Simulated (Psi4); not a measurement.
**B3LYP/6-31G(d) (spherical functions) run of CCl3F (trichlorofluoromethane)**

Aim: the vertical singlet–triplet gap of CCl3F (trichlorofluoromethane) at B3LYP/6-31G* (spherical functions), from 2 runs. 

Program for the calculation: Psi4 1.11.

**The experiment to reproduce.**

From NIST CCCBDB, for the gas: dipole moment 0.45 D.

How close the calculation comes is told below.

## (1) The molecule

CCl3F: 5 atoms, total charge 0, spin state singlet. SMILES: `FC(Cl)(Cl)Cl`. Geometry: relaxed at PBE0-D4/def2-TZVP.

Bond lengths: F1–C2 1.333 Å, C2–Cl3 1.760 Å, C2–Cl4 1.760 Å, C2–Cl5 1.760 Å. Angles: F1–C2–Cl3 108.5°, F1–C2–Cl4 108.5°, F1–C2–Cl5 108.5°, Cl3–C2–Cl4 110.4°, Cl3–C2–Cl5 110.4°, Cl4–C2–Cl5 110.4°.

## (2) The energy at B3LYP/6-31G(d) (spherical functions)

Input file input.json:

```json
{
 "schema_name": "qcschema_input",
 "schema_version": 1,
 "molecule": {
  "schema_name": "qcschema_molecule",
  "schema_version": 2,
  "symbols": ["F", "C", "Cl", "Cl", "Cl"],
  "geometry": [1.72320346, -1.55095492, 1.28002489, 0.08441407, -0.07598589, 0.06272001, -2.61634472, 0.29783973, 1.967186, -0.71803924, -1.53914413, -2.81410456, 1.52674753, 2.86824521, -0.49584524],
  "molecular_charge": 0,
  "molecular_multiplicity": 1,
  "fix_symmetry": "c1",
  "fix_com": true,
  "fix_orientation": true
 },
 "driver": "energy",
 "model": {
  "method": "b3lyp",
  "basis": "6-31G*"
 },
 "keywords": {
  "reference": "rks",
  "puream": true,
  "e_convergence": 1e-09,
  "d_convergence": 1e-08,
  "scf_type": "pk",
  "dft_radial_points": 99,
  "dft_spherical_points": 590
 }
}
```

The run is started by

```bash
$ psi4 --qcschema input.json -n 1 --memory 2200MB
```

stdout:

```text
[...]
  Running in c1 symmetry.
[...]
  Nuclear repulsion =  368.460948696479875
[...]
  Multiplicity = 1
[...]
  Nalpha       = 33
  Nbeta        = 33
[...]
    Number of basis functions: 82
[...]
   @RKS iter   1: -1518.44090490588792    1.33217e-01   4.22966e-03 ADIIS/DIIS
[...]
   @RKS iter  10: -1518.49180446189416   -1.22782e-11   5.09855e-09 DIIS
[...]
    Orbital Energies [Eh]
    ---------------------
    Doubly Occupied:
       1A   -101.561218     2A   -101.561217     3A   -101.561189
       4A    -24.753563     5A    -10.447616     6A     -9.495520
       7A     -9.495519     8A     -9.495445     9A     -7.259303
      10A     -7.259277    11A     -7.259276    12A     -7.248167
      13A     -7.248166    14A     -7.248152    15A     -7.248061
      16A     -7.248057    17A     -7.248056    18A     -1.288756
      19A     -0.956711    20A     -0.865743    21A     -0.865742
      22A     -0.669018    23A     -0.563875    24A     -0.549707
      25A     -0.549706    26A     -0.432486    27A     -0.432485
      28A     -0.377918    29A     -0.366753    30A     -0.366751
      31A     -0.336454    32A     -0.336453    33A     -0.322250
[...]
  @RKS Final Energy: -1518.49180446189416
   => Energetics <=
    Nuclear Repulsion Energy =            368.4609486964798748
    One-Electron Energy =               -2830.3269302496623823
    Two-Electron Energy =                1024.5216529579154212
    DFT Exchange-Correlation Energy =     -81.1474758666271896
    Empirical Dispersion Energy =           0.0000000000000000
    VV10 Nonlocal Energy =                  0.0000000000000000
    Total Energy =                      -1518.4918044618941622
[...]
 Multipole Moments:
 ------------------------------------------------------------------------------------
     Multipole            Electronic (a.u.)      Nuclear  (a.u.)        Total (a.u.)
 ------------------------------------------------------------------------------------
 L = 1.  Multiply by 2.5417464519 to convert [e a0] to [Debye]
 Dipole X            :         14.6589655          -14.7145037           -0.0555382
 Dipole Y            :        -13.1934972           13.2434841            0.0499870
 Dipole Z            :         10.8892042          -10.9304405           -0.0412363
 Magnitude           :                                                    0.0853441
[...]
```

The result, in JSON:

```text
{
 "driver": "energy",
 "model": {
  "method": "b3lyp",
  "basis": "6-31G*"
 },
 "success": true,
 "return_result": -1518.4918044618942,
 "properties": {
  "calcinfo_nbasis": 82,
  "calcinfo_nmo": 82,
  "calcinfo_nalpha": 33,
  "calcinfo_nbeta": 33,
  "calcinfo_natom": 5,
  "nuclear_repulsion_energy": 368.4609486964799,
  "return_energy": -1518.4918044618942,
  "scf_one_electron_energy": -2830.3269302496624,
  "scf_two_electron_energy": 1024.5216529579154,
  "scf_xc_energy": -81.14747586662719,
  "scf_dipole_moment": [-0.055538206033645565, 0.04998698584285677, -0.04123630367997677],
  "scf_total_energy": -1518.4918044618942,
  "scf_iterations": 10
 }
}
```

Run time: 19 s. Hardware: 1 thread of Intel Xeon at 2.50GHz (Skylake/Cascade Lake), shared host; peak memory 0.81 GiB.

## (3) The triplet: energy and forces at UB3LYP/6-31G(d) (spherical functions)

Input file ccl3f.inp:

```
memory 2.2 GB

molecule {
  0 3
  F      0.911880    -0.820730     0.677360
  C      0.044670    -0.040210     0.033190
  Cl    -1.384510     0.157610     1.040990
  Cl    -0.379970    -0.814480    -1.489160
  Cl     0.807920     1.517810    -0.262390
  symmetry c1
}

set globals {
  basis 6-31G*
  reference uks
  puream true
  e_convergence 1e-09
  d_convergence 1e-08
  scf_type pk
  dft_radial_points 99
  dft_spherical_points 590
  maxiter 100
}

e, wfn = gradient("b3lyp", return_wfn=True)
oeprop(wfn, "DIPOLE", "QUADRUPOLE", "WIBERG_LOWDIN_INDICES")
```

The run is started by

```bash
$ psi4 -i ccl3f.inp -o ccl3f.out -n 1
```

ccl3f.out:

```text
[...]
  Running in c1 symmetry.
[...]
  Nuclear repulsion =  368.460948749158433
[...]
  Multiplicity = 3
[...]
  Nalpha       = 34
  Nbeta        = 32
[...]
    Number of basis functions: 82
[...]
   @UKS iter   1: -1518.24531868593817    3.28804e-01   3.40400e-03 DIIS/ADIIS
[...]
   @UKS iter  12: -1518.27808386294191   -7.04858e-12   6.68451e-09 DIIS
[...]
   @S^2 Observed:                2.004160526E+00
[...]
    Orbital Energies [Eh]
    ---------------------
    Alpha Occupied:
       1A   -101.578805     2A   -101.578803     3A   -101.578776
       4A    -24.747017     5A    -10.377594     6A     -9.510587
       7A     -9.510586     8A     -9.510514     9A     -7.271347
      10A     -7.271324    11A     -7.271323    12A     -7.270758
      13A     -7.270755    14A     -7.270753    15A     -7.261850
      16A     -7.261849    17A     -7.261837    18A     -1.282050
      19A     -0.960637    20A     -0.879699    21A     -0.879698
      22A     -0.672003    23A     -0.563984    24A     -0.549069
      25A     -0.549068    26A     -0.436281    27A     -0.436280
      28A     -0.388911    29A     -0.388909    30A     -0.386382
      31A     -0.354916    32A     -0.348298    33A     -0.348297
      34A     -0.111823
[...]
  @UKS Final Energy: -1518.27808386294191
   => Energetics <=
    Nuclear Repulsion Energy =            368.4609487491584332
    One-Electron Energy =               -2829.8919305193894616
    Two-Electron Energy =                1024.3057849141659972
    DFT Exchange-Correlation Energy =     -81.1528870068768384
    Empirical Dispersion Energy =           0.0000000000000000
    VV10 Nonlocal Energy =                  0.0000000000000000
    Total Energy =                      -1518.2780838629419122
[...]
  -Total Gradient:
     Atom            X                  Y                   Z
    ------   -----------------  -----------------  -----------------
       1       -0.007105382537     0.006397133787    -0.005282837815
       2       -0.033438257209     0.030091043741    -0.024835397850
       3        0.062812267135    -0.006175372278    -0.049073563164
       4        0.016340525076     0.038793977004     0.067974255019
       5       -0.038610302399    -0.069101399865     0.011219421602
[...]
 Multipole Moments:
 ------------------------------------------------------------------------------------
     Multipole            Electronic (a.u.)      Nuclear  (a.u.)        Total (a.u.)
 ------------------------------------------------------------------------------------
 L = 1.  Multiply by 2.5417464519 to convert [e a0] to [Debye]
 Dipole X            :          0.3852332           -0.4077951           -0.0225619
 Dipole Y            :         -0.3467216            0.3670308            0.0203092
 Dipole Z            :          0.2861391           -0.3029148           -0.0167757
 Magnitude           :                                                    0.0346832
 L = 2.  Multiply by 1.3450342976 to convert [e a0^2] to [Debye ang]
 Quadrupole XX       :       -223.9908350          188.2501576          -35.7406775
 Quadrupole XY       :        -58.5629196           58.8433568            0.2804372
[...]
```

Run time: 44 s. Hardware: 1 thread of Intel Xeon at 2.50GHz (Skylake/Cascade Lake), shared host; peak memory 0.81 GiB.

## (4) Results

At B3LYP/6-31G* (spherical functions):

| quantity | value |
| --- | --- |
| singlet: total energy | -1518.49180 Eh |
| singlet: dipole moment | 0.22 D |
| singlet: HOMO energy | -8.77 eV |
| singlet: LUMO energy | -1.38 eV |
| singlet: HOMO–LUMO gap | 7.39 eV |
| triplet: total energy | -1518.27808 Eh |
| triplet: dipole moment | 0.09 D |
| triplet: HOMO energy (highest over α and β) | -3.04 eV |
| triplet: ⟨S²⟩ | 2.004 |
| triplet: largest force on an atom | 4.111 eV/Å |
| vertical energy of the triplet above the singlet | 5.816 eV |

In words: At this shape the triplet lies 5.82 eV (134 kcal/mol) above the singlet. At B3LYP/6-31G*: The measured dipole moment is 0.45 D (NIST CCCBDB); the computed value is 0.23 D (52 %) too low.
